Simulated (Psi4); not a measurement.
# DSD-PBEP86/aug-cc-pVTZ (density fitting for correlation) run of H2S (SMILES S)

What is the energy change on altering one bond length of H2S at DSD-PBEP86/aug-cc-pVTZ (density fitting for correlation)? 

The calculation is run with Psi4 1.11.

**Experimental background.**

For the gas, Raman spectroscopy puts the symmetric stretch ν₁ at 2602 cm⁻¹ at room temperature, in a natural fluid inclusion that also holds CH₄, CO₂ and N₂ [3]. Infrared absorption of H₂S diluted in SF₆ has its characteristic peak at 2625 cm⁻¹ [2]. The first is assigned to ν₁ but lies roughly 10 cm⁻¹ below the value of the isolated molecule, as expected for a dense gas mixture. The second is a maximum within the rotational structure, not a band origin, and does not separate the symmetric from the antisymmetric stretch.

In ice at 10 K, H₂S formed from SO₂ and H atoms absorbs at 2559 cm⁻¹ [1]. A small band at 1860 cm⁻¹ in the deuterium experiment is assigned to the D–S stretch of solid D₂S [1]. Both belong to molecules with neighbours, which lower the stretching frequency, so the gas values suit a free-molecule calculation better. Harmonic S–H frequencies should be expected roughly 4% above the measured fundamentals.

Photofragment excitation of jet-cooled H₂S in argon gives a single rovibronic line, 0₀₀–1₁₀ (upper–lower), at 71877.7 cm⁻¹, and a feature dominated by 1₁₀–0₀₀ at 71916.5 cm⁻¹ [4]. The rotationless band origin lies between them. These lines test energy differences between specific levels, not a vertical excitation energy.

Sources

[1] "Chemical pathways of SO2 with hydrogen atoms on interstellar ice analogues" (2024, arXiv:2411.09129)
[2] "Electrochemical and Infrared Absorption Spectroscopy Detection of SF6 Decomposition Products" (2017, doi:10.3390/s17112627)
[3] "Phase transitions in natural C-O-H-N-S fluid inclusions - implications for gas mixtures and the behavior of solid H2S at low temperatures" (2021, doi:10.1038/s41467-021-27269-6)
[4] "Rotational and nuclear-spin level dependent photodissociation dynamics of H2S" (2021, doi:10.1038/s41467-021-24782-6)

The runs below aren't set against these values.

## 1. The structure to begin with

H2S has 3 atoms, charge 0, and is taken as a singlet. As SMILES, `S`. The coordinates come from a PBE0-D4/def2-TZVP relaxation.

Bond lengths: S1–H2 1.341 Å, S1–H3 1.341 Å. Angles: H2–S1–H3 92.3°.

## 2. A single-point energy at DSD-PBEP86/aug-cc-pVTZ (density fitting for correlation)

Input file job.in:

```
memory 1.6 GB

molecule geom {
  S      0.93635929    -0.53025715     0.46090420
  H      0.18500419     1.88537975     0.30689152
  H     -1.12136348    -1.35512260    -0.76779572
  units bohr
  symmetry c1
}

set {
  basis                aug-cc-pVTZ
  puream               true
  e_convergence        1e-09
  d_convergence        1e-08
  scf_type             pk
  dft_radial_points    99
  dft_spherical_points 590
  num_frozen_docc      5
}

result, w = energy('dsd-pbep86', return_wfn=True)
```

Command:

```bash
$ psi4 job.in job.out -n 1
```

job.out:

```text
[...]
  Running in c1 symmetry.
[...]
  Nuclear repulsion =   12.899079527231992
[...]
  Multiplicity = 1
[...]
  Nalpha       = 9
  Nbeta        = 9
[...]
    Number of basis functions: 96
[...]
   @RKS iter   1:  -398.96954789071475   -2.29995e-01   2.48398e-03 ADIIS/DIIS
[...]
   @RKS iter   9:  -399.00180428392343   -7.21911e-12   3.00052e-09 DIIS
[...]
    Orbital Energies [Eh]
    ---------------------
    Doubly Occupied:
       1A    -90.891851     2A     -8.618771     3A     -6.394540
       4A     -6.392880     5A     -6.389926     6A     -0.905089
       7A     -0.543680     8A     -0.460501     9A     -0.349257
[...]
  @RKS Final Energy:  -399.00180428392343
   => Energetics <=
    Nuclear Repulsion Energy =             12.8990795272319918
    One-Electron Energy =                -576.5999684071039155
    Two-Electron Energy =                 172.1854375352041302
    DFT Exchange-Correlation Energy =      -7.4863529392556556
    Empirical Dispersion Energy =           0.0000000000000000
    VV10 Nonlocal Energy =                  0.0000000000000000
    Total Energy =                       -399.0018042839234909
[...]
 Multipole Moments:
 ------------------------------------------------------------------------------------
     Multipole            Electronic (a.u.)      Nuclear  (a.u.)        Total (a.u.)
 ------------------------------------------------------------------------------------
 L = 1.  Multiply by 2.5417464519 to convert [e a0] to [Debye]
 Dipole X            :          1.0811795           -1.4581145           -0.3769350
 Dipole Y            :         -0.5524197            0.7450325            0.1926128
 Dipole Z            :         -0.0000000            0.0000000           -0.0000000
 Magnitude           :                                                    0.4232962
[...]
```

Wall time 11 s (1 thread of AMD EPYC 7R43 (Zen 3), shared host); peak memory 1 GiB.

## 3. The distorted shape

Input file input.dat:

```
memory 1600 mb

molecule molecule1 {
  0 1
  S      0.822132    -0.149665     0.438938
  H      0.424532     1.128635     0.357438
  H     -0.593400    -0.717100    -0.406300
  units angstrom
  symmetry c1
  no_reorient
  no_com
}

set basis aug-cc-pVTZ
set puream true
set e_convergence 1e-09
set d_convergence 1e-08
set scf_type pk
set dft_radial_points 99
set dft_spherical_points 590
set num_frozen_docc 5

e, wfn = energy("dsd-pbep86", return_wfn=True)
print_variables()
```

Command:

```bash
$ psi4 -i input.dat -o output.dat -n 1
```

output.dat:

```text
[...]
  Running in c1 symmetry.
[...]
  Nuclear repulsion =   11.404936181767495
[...]
  Multiplicity = 1
[...]
  Nalpha       = 9
  Nbeta        = 9
[...]
    Number of basis functions: 96
[...]
   @RKS iter   1:  -398.90726588257212   -3.43641e-01   2.70741e-03 DIIS/ADIIS
[...]
   @RKS iter   9:  -398.95445104650037   -7.49765e-11   9.71531e-09 DIIS
[...]
    Orbital Energies [Eh]
    ---------------------
    Doubly Occupied:
       1A    -90.913617     2A     -8.634924     3A     -6.410529
       4A     -6.409045     5A     -6.405623     6A     -0.876128
       7A     -0.506967     8A     -0.434742     9A     -0.348880
[...]
  @RKS Final Energy:  -398.95445104650037
   => Energetics <=
    Nuclear Repulsion Energy =             11.4049361817674946
    One-Electron Energy =                -573.5486157152212172
    Two-Electron Energy =                 170.6474008535738562
    DFT Exchange-Correlation Energy =      -7.4581723666205599
    Empirical Dispersion Energy =           0.0000000000000000
    VV10 Nonlocal Energy =                  0.0000000000000000
    Total Energy =                       -398.9544510465003668
[...]
 Multipole Moments:
 ------------------------------------------------------------------------------------
     Multipole            Electronic (a.u.)      Nuclear  (a.u.)        Total (a.u.)
 ------------------------------------------------------------------------------------
 L = 1.  Multiply by 2.5417464519 to convert [e a0] to [Debye]
 Dipole X            :        -24.8638009           24.5385548           -0.3252460
 Dipole Y            :          3.9498113           -3.7475253            0.2022859
 Dipole Z            :        -13.3373590           13.1792259           -0.1581331
 Magnitude           :                                                    0.4143798
[...]
```

It took 11 s on 1 thread of AMD EPYC 7R43 (Zen 3), shared host; peak memory 1 GiB.

## 4. Results

Level: DSD-PBEP86/aug-cc-pVTZ (density fitting for correlation), 5 core orbitals frozen.

| quantity | value |
| --- | --- |
| first shape: total energy | -399.10645 Eh |
| first shape: HOMO energy (SCF part's orbitals) | -9.50 eV |
| first shape: LUMO energy (SCF part's orbitals) | 0.43 eV |
| first shape: HOMO–LUMO gap (SCF part's orbitals) | 9.94 eV |
| distorted shape: total energy | -399.06247 Eh |
| distorted shape: HOMO energy (SCF part's orbitals) | -9.49 eV |
| distorted shape: LUMO energy (SCF part's orbitals) | -0.13 eV |
| distorted shape: HOMO–LUMO gap (SCF part's orbitals) | 9.36 eV |
| energy change with the S1–H3 bond stretched from 1.341 to 1.744 Å | 1.197 eV |

With the S1–H3 bond stretched from 1.341 to 1.744 Å the energy rises by 1.20 eV (115 kJ/mol). The first shape isn't relaxed at this level, so the change isn't measured from a minimum.
